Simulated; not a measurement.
**C2HFO2: one molecule under many settings**

How do the results and run time of C2HFO2 respond when the settings are drawn wide?

Computed with an electronic-structure code, Gaussian basis. Level: the settings change from run to run.

**1. The molecule**

The structure was relaxed beforehand with PBE0-D4 in a triple-zeta def2 set.

6 atoms, charge 0, spin multiplicity 1.

Atoms are counted from 1 here; the program's logs count them from 0.

Bond lengths: O1–C2 1.163 Å, C2–C3 1.315 Å, C3–O4 1.343 Å, C3–F5 1.345 Å, O4–H6 0.966 Å. Angles: O1–C2–C3 179.0°, C2–C3–O4 123.1°, C2–C3–F5 119.6°, O4–C3–F5 117.1°, C3–O4–H6 110.0°.

**2. r2SCAN/6-31G**

This run has charge +1, multiplicity 2, atoms shaken by 0.15 Å, a grid of angular degree 11, D3(BJ) dispersion.

The input, in.yaml:

```yaml
crystal:
  periodic: [false, false, false]
  atoms:
    - {symbol: O, position_ang: [0.705637, -2.086416, 0.417239]}
    - {symbol: C, position_ang: [0.333636, -1.045619, 0.144331]}
    - {symbol: C, position_ang: [0.112533, 0.111443, -0.066252]}
    - {symbol: O, position_ang: [-1.034519, 0.904709, -0.599261]}
    - {symbol: F, position_ang: [1.033484, 1.480698, -0.145725]}
    - {symbol: H, position_ang: [-1.507341, 0.830848, 0.227279]}
basis:
  gaussian: {orbitals: 6-31G, final_grid: {core_spheres: 5, valence_spheres: 4, degree: 11}}
total_charge: 1
magnetization: {spin_polarized: true, initial_magnetization: 1}
hamiltonian: {xc: {name: r2SCAN}, dispersion: d3bj}
output: {forces: true}
```

The run is started by

```bash
$ dft run in.yaml --threads 2 --pin off --events-out ev --progress --plain --max-ram 4352MiB
```

Output, shortened:

```text
Warning: the engine holds no damping parameters fitted to this dispersion correction and functional, so the run takes those fitted to r2scan beside the three-body term, which d3bj leaves out (hamiltonian.dispersion, under Limitations)
Functional definition: r2SCAN
  name "r2SCAN"
  cite "Furness, Kaplan, Ning, Perdew & Sun, J. Phys. Chem. Lett. 11, 8208 (2020) doi:10.1021/acs.jpclett.0c02405"
  cite "Furness, Kaplan, Ning, Perdew & Sun, J. Phys. Chem. Lett. 11, 9248 (2020) doi:10.1021/acs.jpclett.0c03077"
  parent r2scan
[...]
511 factors; integrals over basis functions are off by at most 2.6e-4 eV
[...]
mean field -8878.47346122 eV, -326.2778816542 hartree, gradient 7.6e-5 eV, S^2 0.758133; 1 other end points of the search recorded, 0 dependent functions left out
[...]
reference -8878.47346636 eV, -326.2778818435 hartree; 19, 18 occupied and 28, 29 virtual orbitals, 511 factors
Total energy: -8878.49560507 eV, -326.2786954260 hartree
Atom 0 at     0.705637    -2.086416     0.417239 Å, force     0.788263    -3.660182     0.746710 eV/Å
Atom 1 at     0.333636    -1.045619     0.144331 Å, force     2.695167    -8.546883     1.762859 eV/Å
Atom 2 at     0.112533     0.111443    -0.066252 Å, force    -3.271298    20.118096    -5.589217 eV/Å
Atom 3 at    -1.034519     0.904709    -0.599261 Å, force     3.092904    -4.005875     0.912078 eV/Å
Atom 4 at     1.033484     1.480698    -0.145725 Å, force    -0.296073    -4.655077     0.852155 eV/Å
Atom 5 at    -1.507341     0.830848     0.227279 Å, force    -3.008962     0.749921     1.315415 eV/Å
Dipole moment:    -0.428118    -0.494354     0.377225 e Å
```

It took 1.4 s on 2 threads of Arm Neoverse V1, shared host.

Largest force 21.135 eV/Å, ⟨S²⟩ 0.758.

**3. r2SCAN0/6-31G**

Options: unrestricted orbitals, atoms shaken by 0.08 Å, D4 dispersion.

The input, in.yaml:

```yaml
crystal:
  periodic: [false, false, false]
  atoms:
    - {symbol: O, position_ang: [0.956836, -2.011252, 0.526898]}
    - {symbol: C, position_ang: [0.468253, -0.947670, 0.200854]}
    - {symbol: C, position_ang: [0.082345, 0.394278, -0.130557]}
    - {symbol: O, position_ang: [-1.116513, 0.520986, -0.513153]}
    - {symbol: F, position_ang: [0.997556, 1.145964, -0.211404]}
    - {symbol: H, position_ang: [-1.613938, 1.081831, 0.269796]}
basis:
  gaussian: {orbitals: 6-31G}
magnetization: {spin_polarized: true, initial_magnetization: 0}
hamiltonian: {xc: {name: r2SCAN0}, dispersion: d4}
output: {forces: true}
```

Launched as before.

Output, shortened:

```text
Functional definition: r2SCAN0
  name "r2SCAN0"
  cite "Bursch, Neugebauer, Ehlert & Grimme, J. Chem. Phys. 156, 134105 (2022) doi:10.1063/5.0086040"
  cite "Furness, Kaplan, Ning, Perdew & Sun, J. Phys. Chem. Lett. 11, 8208 (2020) doi:10.1021/acs.jpclett.0c02405"
  cite "Furness, Kaplan, Ning, Perdew & Sun, J. Phys. Chem. Lett. 11, 9248 (2020) doi:10.1021/acs.jpclett.0c03077"
  parent r2scan
[...]
511 factors; integrals over basis functions are off by at most 1.8e-4 eV
[...]
mean field -8887.51022667 eV, -326.6099766592 hartree, gradient 5.2e-5 eV, S^2 0.000000; 2 other end points of the search recorded, 0 dependent functions left out
[...]
reference -8887.51023005 eV, -326.6099767836 hartree; 19, 19 occupied and 28, 28 virtual orbitals, 511 factors
Total energy: -8887.53468226 eV, -326.6108753856 hartree
Atom 0 at     0.956836    -2.011252     0.526898 Å, force    -1.154460     1.573416    -0.424659 eV/Å
Atom 1 at     0.468253    -0.947670     0.200854 Å, force     0.291692     2.312040    -0.419063 eV/Å
Atom 2 at     0.082345     0.394278    -0.130557 Å, force    -2.222534   -16.398185     3.787896 eV/Å
Atom 3 at    -1.116513     0.520986    -0.513153 Å, force    -6.765843     4.223312     1.267397 eV/Å
Atom 4 at     0.997556     1.145964    -0.211404 Å, force     9.391537     9.864095    -1.432348 eV/Å
Atom 5 at    -1.613938     1.081831     0.269796 Å, force     0.459608    -1.574678    -2.779223 eV/Å
Dipole moment:    -0.347921     0.493750     0.221353 e Å
```

It took 3.2 s on 2 threads of Arm Neoverse V1, shared host.

Largest force 16.976 eV/Å, dipole 3.09 D, ⟨S²⟩ 0.000.

**4. PBE0-DH/cc-pVTZ**

Set apart from the defaults: multiplicity 3, density fitting with cc-pVTZ-jkfit.

The input, in.yaml:

```yaml
crystal:
  periodic: [false, false, false]
  atoms:
    - {symbol: O, position_ang: [0.848138, -2.098594, 0.317731]}
    - {symbol: C, position_ang: [0.536858, -0.999973, 0.095970]}
    - {symbol: C, position_ang: [0.162468, 0.235642, -0.152771]}
    - {symbol: O, position_ang: [-1.113329, 0.580483, -0.391721]}
    - {symbol: F, position_ang: [1.093796, 1.194772, -0.296412]}
    - {symbol: H, position_ang: [-1.485830, 1.023668, 0.381103]}
basis:
  gaussian: {orbitals: cc-pVTZ, fitting: {mean_field: cc-pVTZ-jkfit}}
magnetization: {spin_polarized: true, initial_magnetization: 2}
hamiltonian: {xc: {name: PBE0-DH}}
output: {forces: true}
```

Same command.

Output, shortened:

```text
Functional definition: PBE0-DH
  name "PBE0-DH"
  cite "Brémond & Adamo, J. Chem. Phys. 135, 024106 (2011) doi:10.1063/1.3604569"
  cite "Perdew, Burke & Ernzerhof, Phys. Rev. Lett. 77, 3865 (1996) doi:10.1103/PhysRevLett.77.3865"
[...]
425 factors; integrals over basis functions are off by at most 8.2e-1 eV
[...]
mean field -8886.55952310 eV, -326.5750389475 hartree, gradient 6.3e-6 eV, S^2 2.018484; 0 other end points of the search recorded, 0 dependent functions left out
5 core orbitals not correlated: weight in the atoms' cores, before any rotation towards them, 1.000 or more for the frozen orbitals, at most 0.000 for the correlated occupied ones
reference -8886.55953551 eV, -326.5750394035 hartree; 15, 13 occupied and 144, 146 virtual orbitals, 425 factors
second order -32.63284178 eV of doubles, -0.00000000 eV of singles
[...]
Total energy: -8890.63864073 eV, -326.7249437556 hartree
Atom 0 at     0.848138    -2.098594     0.317731 Å, force     0.812435    -2.778770     0.585157 eV/Å
Atom 1 at     0.536858    -0.999973     0.095970 Å, force    -0.101916     0.950479    -0.221156 eV/Å
Atom 2 at     0.162468     0.235642    -0.152771 Å, force    -0.259177     0.428529    -0.288497 eV/Å
Atom 3 at    -1.113329     0.580483    -0.391721 Å, force     0.465402     0.925908     0.323458 eV/Å
Atom 4 at     1.093796     1.194772    -0.296412 Å, force    -0.947275     0.394358    -0.064081 eV/Å
Atom 5 at    -1.485830     1.023668     0.381103 Å, force     0.030532     0.079496    -0.334880 eV/Å
Dipole moment:    -0.358964     0.447342     0.205908 e Å
```

Run time: 14 s. Hardware: 2 threads of Arm Neoverse V1, shared host; peak memory 0.41 GiB.

Largest force 2.954 eV/Å, dipole 2.93 D, ⟨S²⟩ 2.018.

**5. BLYP/6-31++G****

Set apart from the defaults: coordinates scaled by 1.25.

The input, in.yaml:

```yaml
crystal:
  periodic: [false, false, false]
  atoms:
    - {symbol: O, position_ang: [1.060172, -2.623242, 0.397164]}
    - {symbol: C, position_ang: [0.671072, -1.249967, 0.119963]}
    - {symbol: C, position_ang: [0.203085, 0.294553, -0.190963]}
    - {symbol: O, position_ang: [-1.391662, 0.725604, -0.489651]}
    - {symbol: F, position_ang: [1.367245, 1.493465, -0.370515]}
    - {symbol: H, position_ang: [-1.857287, 1.279585, 0.476379]}
basis:
  gaussian: {orbitals: "6-31++G**"}
hamiltonian: {xc: {name: BLYP}}
output: {forces: true}
```

The command is unchanged.

Output, shortened:

```text
Functional definition: BLYP
  name "BLYP"
  cite "Becke, Phys. Rev. A 38, 3098 (1988) doi:10.1103/PhysRevA.38.3098"
  cite "Lee, Yang & Parr, Phys. Rev. B 37, 785 (1988) doi:10.1103/PhysRevB.37.785"
[...]
900 factors; their error is unknown
[...]
mean field -8891.66442343 eV, -326.7626405743 hartree, gradient 2.7e-5 eV, S^2 0.000000; 2 other end points of the search recorded, 0 dependent functions left out
[...]
reference -8891.66482330 eV, -326.7626552696 hartree; 19, 19 occupied and 82, 82 virtual orbitals, 900 factors
Total energy: -8891.66482330 eV, -326.7626552696 hartree
Atom 0 at     1.060172    -2.623242     0.397164 Å, force    -2.750203     9.617434    -1.953398 eV/Å
Atom 1 at     0.671072    -1.249967     0.119963 Å, force     0.545847    -2.009839     0.378598 eV/Å
Atom 2 at     0.203085     0.294553    -0.190963 Å, force     0.227139    -2.487591     0.545837 eV/Å
Atom 3 at    -1.391662     0.725604    -0.489651 Å, force     2.778717     0.584525     4.044074 eV/Å
Atom 4 at     1.367245     1.493465    -0.370515 Å, force    -3.159600    -3.476391     0.495368 eV/Å
Atom 5 at    -1.857287     1.279585     0.476379 Å, force     2.358100    -2.228138    -3.510479 eV/Å
Dipole moment:    -0.430484     0.159737     0.293657 e Å
```

Run time: 2.4 s. Hardware: 2 threads of Arm Neoverse V1, shared host.

Largest force 10.192 eV/Å, dipole 2.62 D.

**6. B2GP-PLYP/aug-cc-pVDZ**

This run has high accuracy, the search for lower states set to full.

The input, in.yaml:

```yaml
crystal:
  periodic: [false, false, false]
  atoms:
    - {symbol: O, position_ang: [0.848138, -2.098594, 0.317731]}
    - {symbol: C, position_ang: [0.536858, -0.999973, 0.095970]}
    - {symbol: C, position_ang: [0.162468, 0.235642, -0.152771]}
    - {symbol: O, position_ang: [-1.113329, 0.580483, -0.391721]}
    - {symbol: F, position_ang: [1.093796, 1.194772, -0.296412]}
    - {symbol: H, position_ang: [-1.485830, 1.023668, 0.381103]}
basis:
  gaussian: {orbitals: aug-cc-pVDZ}
hamiltonian: {xc: {name: B2GP-PLYP}}
accuracy: high
scf: {lower_state_search: full}
output: {forces: true}
```

Same command.

Output, shortened:

```text
Functional definition: B2GP-PLYP
  name "B2GP-PLYP"
  cite "Karton, Tarnopolsky, Lamère, Schatz & Martin, J. Phys. Chem. A 112, 12868 (2008) doi:10.1021/jp801805p"
  cite "Becke, Phys. Rev. A 38, 3098 (1988) doi:10.1103/PhysRevA.38.3098"
  cite "Lee, Yang & Parr, Phys. Rev. B 37, 785 (1988) doi:10.1103/PhysRevB.37.785"
[...]
2405 factors; integrals over basis functions are off by at most 2.9e-9 eV
[...]
mean field -8881.41875744 eV, -326.3861192940 hartree, gradient 7.6e-8 eV, S^2 0.000000; 0 other end points of the search recorded, 0 dependent functions left out
5 core orbitals not correlated: weight in the atoms' cores, before any rotation towards them, 1.000 or more for the frozen orbitals, at most 0.000 for the correlated occupied ones
reference -8881.41877793 eV, -326.3861200471 hartree; 14, 14 occupied and 105, 105 virtual orbitals, 2405 factors
second order -26.66861803 eV of doubles, -0.00000000 eV of singles
[...]
Total energy: -8891.01948042 eV, -326.7389393561 hartree
Atom 0 at     0.848138    -2.098594     0.317731 Å, force     0.385029    -1.343138     0.268884 eV/Å
Atom 1 at     0.536858    -0.999973     0.095970 Å, force    -0.139300     0.603281    -0.114095 eV/Å
Atom 2 at     0.162468     0.235642    -0.152771 Å, force    -0.197768     0.003822     0.045717 eV/Å
Atom 3 at    -1.113329     0.580483    -0.391721 Å, force    -0.554649     0.173453    -0.146460 eV/Å
Atom 4 at     1.093796     1.194772    -0.296412 Å, force     0.528526     0.548724    -0.087657 eV/Å
Atom 5 at    -1.485830     1.023668     0.381103 Å, force    -0.021838     0.013858     0.033611 eV/Å
Dipole moment:    -0.253768     0.168207     0.253777 e Å
```

Run time: 27 s. Hardware: 2 threads of Arm Neoverse V1, shared host; peak memory 0.62 GiB.

Largest force 1.423 eV/Å, dipole 1.90 D.

**7. PBE/def2-TZVPP**

Options: D3(BJ) dispersion, the search for lower states set to full.

Edit in.yaml of step 6 so:

```diff
@@ -10,6 +10,4 @@
 basis:
-  gaussian: {orbitals: aug-cc-pVDZ}
-hamiltonian: {xc: {name: B2GP-PLYP}}
-accuracy: high
+  gaussian: {orbitals: def2-TZVPP}
+hamiltonian: {xc: {name: PBE}, dispersion: d3bj}
 scf: {lower_state_search: full}
-output: {forces: true}
```

The command is unchanged.

Output:

```text
Functional definition: PBE
  name "PBE"
  cite "Perdew, Burke & Ernzerhof, Phys. Rev. Lett. 77, 3865 (1996) doi:10.1103/PhysRevLett.77.3865"
  parent pbe
  parameter kappa = 0.804
  parameter beta = 0.06672455060314922
  exchange = pbe_x(kappa = kappa, mu = beta*pi^2/3)
  correlation = pbe_c(beta = beta)
877 factors; their error is unknown
mean field evaluation 1: about -8887.7842 eV, gradient 6.0e1 eV
mean field evaluation 2: about -8875.8821 eV, gradient 1.0e2 eV
mean field evaluation 4: about -8893.5097 eV, gradient 1.0e1 eV
mean field evaluation 8: about -8893.6959 eV, gradient 6.2e-2 eV
mean field evaluation 16: about -8893.6837 eV, gradient 1.1e-4 eV
mean field -8893.68369080 eV, -326.8368472816 hartree, gradient 3.1e-5 eV, S^2 0.000000; 0 other end points of the search recorded, 0 dependent functions left out
reference -8893.68371919 eV, -326.8368483250 hartree; 19, 19 occupied and 150, 150 virtual orbitals, 877 factors
Total energy: -8893.76867927 eV, -326.8399705504 hartree
```

Run time: 1.6 s. Hardware: 2 threads of Arm Neoverse V1, shared host.

**8. r2SCAN0/def2-TZVPP**

Set apart from the defaults: high accuracy.

Edit in.yaml of step 7 so:

```diff
@@ -11,3 +11,3 @@
   gaussian: {orbitals: def2-TZVPP}
-hamiltonian: {xc: {name: PBE}, dispersion: d3bj}
-scf: {lower_state_search: full}
+hamiltonian: {xc: {name: r2SCAN0}}
+accuracy: high
```

Same command.

Output, shortened:

```text
Functional definition: r2SCAN0
  name "r2SCAN0"
  cite "Bursch, Neugebauer, Ehlert & Grimme, J. Chem. Phys. 156, 134105 (2022) doi:10.1063/5.0086040"
  cite "Furness, Kaplan, Ning, Perdew & Sun, J. Phys. Chem. Lett. 11, 8208 (2020) doi:10.1021/acs.jpclett.0c02405"
  cite "Furness, Kaplan, Ning, Perdew & Sun, J. Phys. Chem. Lett. 11, 9248 (2020) doi:10.1021/acs.jpclett.0c03077"
  parent r2scan
[...]
2818 factors; integrals over basis functions are off by at most 5.4e-9 eV
[...]
mean field -8896.96204948 eV, -326.9573247410 hartree, gradient 4.5e-8 eV, S^2 0.000000; 0 other end points of the search recorded, 0 dependent functions left out
reference -8896.96204997 eV, -326.9573247589 hartree; 19, 19 occupied and 150, 150 virtual orbitals, 2818 factors
Total energy: -8896.96204997 eV, -326.9573247589 hartree
```

Wall time 15 s (2 threads of Arm Neoverse V1, shared host); peak memory 0.74 GiB.

**9. CAM-B3LYP/x2c-TZVPPall**

Set apart from the defaults: charge +1, multiplicity 2, D4 dispersion.

Edit in.yaml of step 8 so:

```diff
@@ -10,4 +10,5 @@
 basis:
-  gaussian: {orbitals: def2-TZVPP}
-hamiltonian: {xc: {name: r2SCAN0}}
-accuracy: high
+  gaussian: {orbitals: x2c-TZVPPall}
+total_charge: 1
+magnetization: {spin_polarized: true, initial_magnetization: 1}
+hamiltonian: {xc: {name: CAM-B3LYP}, dispersion: d4}
```

Launched as before.

Output, shortened:

```text
Functional definition: CAM-B3LYP
  name "CAM-B3LYP"
  cite "Yanai, Tew & Handy, Chem. Phys. Lett. 393, 51 (2004) doi:10.1016/j.cplett.2004.06.011"
  cite "Iikura, Tsuneda, Yanai & Hirao, J. Chem. Phys. 115, 3540 (2001) doi:10.1063/1.1383587"
  cite "Becke, Phys. Rev. A 38, 3098 (1988) doi:10.1103/PhysRevA.38.3098"
  cite "Lee, Yang & Parr, Phys. Rev. B 37, 785 (1988) doi:10.1103/PhysRevB.37.785"
  cite "Vosko, Wilk & Nusair, Can. J. Phys. 58, 1200 (1980) doi:10.1139/p80-159"
[...]
  # Exact exchange under (alpha + beta erf(omega r))/r, Becke's under what is left of 1/r.
[...]
877 factors; their error is unknown
186 factors; integrals over basis functions are off by at most 1.4e-5 eV
[...]
mean field -8896.55618844 eV, -326.9424096226 hartree, gradient 3.3e-5 eV, S^2 0.757289; 0 other end points of the search recorded, 0 dependent functions left out
reference -8896.55627780 eV, -326.9424129067 hartree; 19, 18 occupied and 150, 151 virtual orbitals, 877 factors
Total energy: -8896.61733165 eV, -326.9446565945 hartree
Relativity: scalar
```

It took 5.5 s on 2 threads of Arm Neoverse V1, shared host; peak memory 0.41 GiB.

⟨S²⟩ 0.757.

**10. wB97/6-31G***

Edit in.yaml of step 9 so:

```diff
@@ -10,5 +10,3 @@
 basis:
-  gaussian: {orbitals: x2c-TZVPPall}
-total_charge: 1
-magnetization: {spin_polarized: true, initial_magnetization: 1}
-hamiltonian: {xc: {name: CAM-B3LYP}, dispersion: d4}
+  gaussian: {orbitals: "6-31G*"}
+hamiltonian: {xc: {name: wB97}}
```

The command is unchanged.

Output, shortened:

```text
Functional definition: wB97
  name "wB97"
  cite "Chai & Head-Gordon, J. Chem. Phys. 128, 084106 (2008) doi:10.1063/1.2834918"
  cite "Becke, J. Chem. Phys. 107, 8554 (1997) doi:10.1063/1.475007"
[...]
  # The coefficients of nought are those of the uniform gas.
[...]
      + integral(e_c_pw_opposite_spin*poly(b97_u_opposite, 1, cos1, cos2, cos3, cos4))
764 factors; their error is unknown
248 factors; integrals over basis functions are off by at most 1.5e-5 eV
[...]
mean field -8896.91688521 eV, -326.9556649846 hartree, gradient 6.4e-5 eV, S^2 0.000000; 0 other end points of the search recorded, 0 dependent functions left out
reference -8896.91688118 eV, -326.9556648365 hartree; 19, 19 occupied and 58, 58 virtual orbitals, 764 factors
Total energy: -8896.91688118 eV, -326.9556648365 hartree
```

It took 2.6 s on 2 threads of Arm Neoverse V1, shared host.

**11. All runs side by side**

```
                 level  charge  multiplicity  geometry  functions  energy (eV)   time
          r2SCAN/6-31G       1             2    shaken         47    -8878.496  1.4 s
         r2SCAN0/6-31G       0             1    shaken         47    -8887.535  3.2 s
       PBE0-DH/cc-pVTZ       0             3   relaxed        164    -8890.639   14 s
        BLYP/6-31++G**       0             1    scaled        101    -8891.665  2.4 s
 B2GP-PLYP/aug-cc-pVDZ       0             1   relaxed        124    -8891.019   27 s
        PBE/def2-TZVPP       0             1   relaxed        169    -8893.769  1.6 s
    r2SCAN0/def2-TZVPP       0             1   relaxed        169    -8896.962   15 s
CAM-B3LYP/x2c-TZVPPall       1             2   relaxed        169    -8896.617  5.5 s
           wB97/6-31G*       0             1   relaxed         77    -8896.917  2.6 s
```

**12. Summary of results**

| quantity | value |
| --- | --- |
| runs | 9 |
| quickest | r2SCAN/6-31G, 1.4 s |
| slowest | B2GP-PLYP/aug-cc-pVDZ, 27 s |
| spread of total energies, same state and geometry | 5.9 eV |

In words: B2GP-PLYP/aug-cc-pVDZ took 19 times as long as r2SCAN/6-31G. The jobs differ in tasks and options as well as level. The totals spread over 6 eV; they can't be compared across methods or bases. At the PBE0-D4/def2-TZVP geometry and in the same state, runs without warnings or point charges leave forces up to 1.42 eV/Å (B2GP-PLYP/aug-cc-pVDZ), against 17.0 eV/Å where the atoms were moved.
